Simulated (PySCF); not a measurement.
PySCF input (TPSSh/def2-TZVPD):

```python
from pyscf import gto, scf, dft

mol = gto.M(
    atom='''
    C    -0.05316392   -0.04635286   -0.58158914
    O    -0.06242287    0.00239196    0.58918395
    H     0.81836650    0.25898153   -1.22393672
    ''',
    basis='def2-tzvpd',
    charge=0,
    spin=1,
    verbose=4,
)

mf = dft.UKS(mol, xc='tpssh').density_fit(auxbasis='def2-universal-jkfit')
mf.grids.level = 3
mf.conv_tol = 1e-9
mf.max_cycle = 100
mf.max_memory = 1500
mf.kernel()
if not mf.converged:
    mf = mf.newton()
    mf.kernel(mf.make_rdm1())
for _ in range(2):
    mo, _, stable, _ = mf.stability(return_status=True)
    if stable:
        break
    mf.kernel(mf.make_rdm1(mo, mf.mo_occ))
mf.analyze()
```

Output:

```
PySCF version 2.14.0

[INPUT] verbose = 4
[INPUT] num. atoms = 3
[INPUT] num. electrons = 15
[INPUT] charge = 0
[INPUT] spin (= nelec alpha-beta = 2S) = 1
[INPUT] symmetry False subgroup None
[INPUT] Mole.unit = angstrom
[INPUT] Symbol           X                Y                Z      unit          X                Y                Z       unit  Magmom
[INPUT]  1 C     -0.053163920000  -0.046352860000  -0.581589140000 AA   -0.100465248508  -0.087594210490  -1.099044191621 Bohr   0.0
[INPUT]  2 O     -0.062422870000   0.002391960000   0.589183950000 AA   -0.117962128209   0.004520149301   1.113396302489 Bohr   0.0
[INPUT]  3 H      0.818366500000   0.258981530000  -1.223936720000 AA    1.546488554519   0.489404163021  -2.312905194598 Bohr   0.0

nuclear repulsion = 26.5819386618092
number of shells = 32
number of NR pGTOs = 118
number of NR cGTOs = 86
basis = def2-tzvpd
ecp = {}

******** <class 'pyscf.df.df_jk.DFUKS'> ********
method = DFUKS
initial guess = minao
damping factor = 0
level_shift factor = 0
DIIS = <class 'pyscf.scf.diis.CDIIS'>
diis_start_cycle = 1
diis_space = 8
diis_damp = 0
SCF conv_tol = 1e-09
SCF conv_tol_grad = None
SCF max_cycles = 100
direct_scf = False
number electrons alpha = 8  beta = 7
XC library pyscf.dft.libxc version 7.1.2
    S. Lehtola, C. Steigemann, M. J. T. Oliveira, and M. A. L. Marques,  SoftwareX 7, 1–5 (2018)
XC functionals = tpssh
    V. N. Staroverov, G. E. Scuseria, J. Tao, and J. P. Perdew,  J. Chem. Phys. 119, 12129 (2003)
radial grids:
    Treutler-Ahlrichs [JCP 102, 346 (1995); DOI:10.1063/1.469408] (M4) radial grids

becke partition: Becke, JCP 88, 2547 (1988); DOI:10.1063/1.454033
pruning grids: <function nwchem_prune>
grids dens level: 3
symmetrized grids: False
atomic radii adjust function: <function treutler_atomic_radii_adjust>
small_rho_cutoff = 0
Set gradient conv threshold to 3.16228e-05
tot grids = 38008
******** <class 'pyscf.df.df.DF'> ********
auxbasis = def2-universal-jkfit
init E= -114.063180065482
  alpha nocc = 8  HOMO = -0.176102813505963  LUMO = -0.0995270522011538
  beta  nocc = 7  HOMO = -0.455718826717508  LUMO = -0.176102813505967

WARN: HOMO -0.176102813505963 >= LUMO -0.176102813505967

cycle= 1 E= -113.820979185125  delta_E= 0.242  |g|= 0.472  |ddm|=    1
  alpha nocc = 8  HOMO = -0.131805770656044  LUMO = -0.00826542397036789
[...]
  beta  nocc = 7  HOMO = -0.375739632556911  LUMO = -0.0919697821901551
  HOMO = -0.21032125077  LUMO = -0.0919697821902  gap/eV = 3.22051
Extra cycle  E= -113.904577017221  delta_E= -1.15e-11  |g|= 1.57e-06  |ddm|= 4.1e-06
converged SCF energy = -113.904577017221  <S^2> = 0.75465004  2S+1 = 2.0046446
uhf_internal: lowest eigs of H = [0.16002304 0.34334737 0.38508138]
<class 'pyscf.df.df_jk.DFUKS'> wavefunction is stable in the internal stability analysis
**** SCF Summaries ****
Total Energy =                        -113.904577017221101
Nuclear Repulsion Energy =              26.581938661809176
One-electron Energy =                 -207.285621697906436
Two-electron Energy =                   66.799106018876174
Two-electron Coulomb Energy =           81.101829449019476
DFT Exchange-Correlation Energy =      -14.302723430143306
HOMO-LUMO gap [eV] =                     3.220507497555635
**** MO energy ****
                             alpha | beta                alpha | beta
MO #1   energy= -19.1217921904811  | -19.1132516021061  occ= 1 | 1
MO #2   energy= -10.2201065571024  | -10.2100523218358  occ= 1 | 1
MO #3   energy= -1.09229231739838  | -1.07854818160251  occ= 1 | 1
MO #4   energy= -0.605355506818658 | -0.578998704970253 occ= 1 | 1
MO #5   energy= -0.486134247357626 | -0.465250261174116 occ= 1 | 1
MO #6   energy= -0.426328539914991 | -0.417300400085324 occ= 1 | 1
MO #7   energy= -0.424128094295305 | -0.375739632556911 occ= 1 | 1
MO #8   energy= -0.210321250769837 | -0.0919697821901551 occ= 1 | 0
MO #9   energy= -0.0719568319615718 | -0.0530064978009044 occ= 0 | 0
MO #10  energy= 0.011762984359148  | 0.0212735866505405 occ= 0 | 0
MO #11  energy= 0.0540433845169556 | 0.0606543802337812 occ= 0 | 0
MO #12  energy= 0.0656522954261738 | 0.0757310452826808 occ= 0 | 0
MO #13  energy= 0.072491782678354  | 0.0765057872728038 occ= 0 | 0
MO #14  energy= 0.107780454556499  | 0.112996705479901  occ= 0 | 0
MO #15  energy= 0.123605136451562  | 0.140703826165538  occ= 0 | 0
MO #16  energy= 0.169816781788822  | 0.181312750857658  occ= 0 | 0
MO #17  energy= 0.186432272409105  | 0.198030139867697  occ= 0 | 0
MO #18  energy= 0.208748202362004  | 0.21790757226119   occ= 0 | 0
MO #19  energy= 0.221341467973239  | 0.239246551084371  occ= 0 | 0
MO #20  energy= 0.253693057991669  | 0.264724991683366  occ= 0 | 0
MO #21  energy= 0.284197011389519  | 0.296835250680374  occ= 0 | 0
MO #22  energy= 0.307529449414867  | 0.312867915648434  occ= 0 | 0
MO #23  energy= 0.321605079277501  | 0.333605084729371  occ= 0 | 0
MO #24  energy= 0.34127402726332   | 0.357811564111347  occ= 0 | 0
MO #25  energy= 0.349687241839191  | 0.362263651530881  occ= 0 | 0
MO #26  energy= 0.371113371235559  | 0.380567852963275  occ= 0 | 0
MO #27  energy= 0.393156045191489  | 0.408228191250434  occ= 0 | 0
MO #28  energy= 0.423845271383769  | 0.428671738030886  occ= 0 | 0
MO #29  energy= 0.47607891487494   | 0.478641079120983  occ= 0 | 0
MO #30  energy= 0.49612639928346   | 0.501397287905952  occ= 0 | 0
MO #31  energy= 0.505313049399893  | 0.513843251209794  occ= 0 | 0
MO #32  energy= 0.543300798846474  | 0.557430698732691  occ= 0 | 0
MO #33  energy= 0.640659957419935  | 0.662606608208865  occ= 0 | 0
MO #34  energy= 0.687414463193928  | 0.706909434625384  occ= 0 | 0
MO #35  energy= 0.774710577749773  | 0.795545557215392  occ= 0 | 0
MO #36  energy= 0.793925332491385  | 0.800686600310369  occ= 0 | 0
MO #37  energy= 0.811656542655553  | 0.821259940095576  occ= 0 | 0
MO #38  energy= 0.8279156751969    | 0.853665865513666  occ= 0 | 0
MO #39  energy= 0.90668215485103   | 0.922352933192812  occ= 0 | 0
MO #40  energy= 0.975619845908416  | 0.991925343318512  occ= 0 | 0
MO #41  energy= 0.993770460007832  | 1.00024460847244   occ= 0 | 0
MO #42  energy= 1.07309803685681   | 1.09886795861609   occ= 0 | 0
MO #43  energy= 1.19173997526346   | 1.21119668182964   occ= 0 | 0
MO #44  energy= 1.51126469561805   | 1.55200585916471   occ= 0 | 0
MO #45  energy= 1.53376770567696   | 1.56376734290917   occ= 0 | 0
MO #46  energy= 1.61545400273474   | 1.62943185889148   occ= 0 | 0
MO #47  energy= 1.6429281359584    | 1.66555031821198   occ= 0 | 0
MO #48  energy= 1.74387148413172   | 1.77179313264734   occ= 0 | 0
MO #49  energy= 1.81243322971753   | 1.84105224762684   occ= 0 | 0
MO #50  energy= 1.88670293995202   | 1.89841401085275   occ= 0 | 0
MO #51  energy= 1.89725964178702   | 1.90573578606167   occ= 0 | 0
MO #52  energy= 1.93708616729755   | 1.96993591346384   occ= 0 | 0
MO #53  energy= 2.2147193868724    | 2.25034766462133   occ= 0 | 0
MO #54  energy= 2.27220399338244   | 2.28602949785132   occ= 0 | 0
MO #55  energy= 2.34133181716394   | 2.38231868232954   occ= 0 | 0
MO #56  energy= 2.60483278278441   | 2.6491066065869    occ= 0 | 0
MO #57  energy= 2.70811101358369   | 2.73551893216742   occ= 0 | 0
MO #58  energy= 2.75739300072399   | 2.76651939736548   occ= 0 | 0
MO #59  energy= 2.76771000167996   | 2.79383499914241   occ= 0 | 0
MO #60  energy= 2.92483275409335   | 2.96264657395633   occ= 0 | 0
MO #61  energy= 3.01652802165455   | 3.05568342041391   occ= 0 | 0
MO #62  energy= 3.0215509028853    | 3.05717390907401   occ= 0 | 0
MO #63  energy= 3.11929716320983   | 3.15660622236324   occ= 0 | 0
MO #64  energy= 3.1261196116856    | 3.16126325410509   occ= 0 | 0
MO #65  energy= 3.15571218254906   | 3.18896378096588   occ= 0 | 0
MO #66  energy= 3.18812854908991   | 3.21412373957352   occ= 0 | 0
MO #67  energy= 3.33289852633225   | 3.37518819688595   occ= 0 | 0
MO #68  energy= 3.61997388188717   | 3.63730950971063   occ= 0 | 0
MO #69  energy= 3.73076445622041   | 3.76284884620354   occ= 0 | 0
MO #70  energy= 3.88086746708361   | 3.92606793354668   occ= 0 | 0
MO #71  energy= 4.28973657998244   | 4.33123694657262   occ= 0 | 0
MO #72  energy= 4.39323992963755   | 4.42861053595519   occ= 0 | 0
MO #73  energy= 5.13714864378377   | 5.156537114542     occ= 0 | 0
MO #74  energy= 5.14951377077388   | 5.16906590540093   occ= 0 | 0
MO #75  energy= 5.52062429627684   | 5.53944546316912   occ= 0 | 0
MO #76  energy= 5.61988377364876   | 5.64401195948766   occ= 0 | 0
MO #77  energy= 6.14269962004401   | 6.1542389493977    occ= 0 | 0
MO #78  energy= 6.22260395697652   | 6.25291183344035   occ= 0 | 0
MO #79  energy= 6.38784750855871   | 6.41674469929919   occ= 0 | 0
MO #80  energy= 6.40242633009065   | 6.42914540976387   occ= 0 | 0
MO #81  energy= 6.4267008421157    | 6.44734395172372   occ= 0 | 0
MO #82  energy= 6.76459126493223   | 6.77605341166977   occ= 0 | 0
MO #83  energy= 6.78447595392149   | 6.81430192479586   occ= 0 | 0
MO #84  energy= 7.14192943638987   | 7.1587461065031    occ= 0 | 0
MO #85  energy= 22.4039156370436   | 22.4194692089367   occ= 0 | 0
MO #86  energy= 43.859097316073    | 43.8686891385493   occ= 0 | 0

To work with the spin densities directly, `use mulliken_meta_spin()` only printing them here.

 ** Mulliken spin pop alpha/beta on meta-lowdin orthogonal AOs **
 ** Mulliken Spin Density (per AO)  **
spin_pop of  0 C 1s       -0.00000
spin_pop of  0 C 2s        0.15267
spin_pop of  0 C 3s        0.00613
spin_pop of  0 C 4s        0.00003
spin_pop of  0 C 5s        0.00001
spin_pop of  0 C 6s        0.00001
spin_pop of  0 C 2px       0.30015
spin_pop of  0 C 2py       0.06946
spin_pop of  0 C 2pz       0.07003
spin_pop of  0 C 3px       0.00194
spin_pop of  0 C 3py       0.00039
spin_pop of  0 C 3pz       0.00058
spin_pop of  0 C 4px       0.00027
[...]
```

It need not be the lowest isomer of its formula.
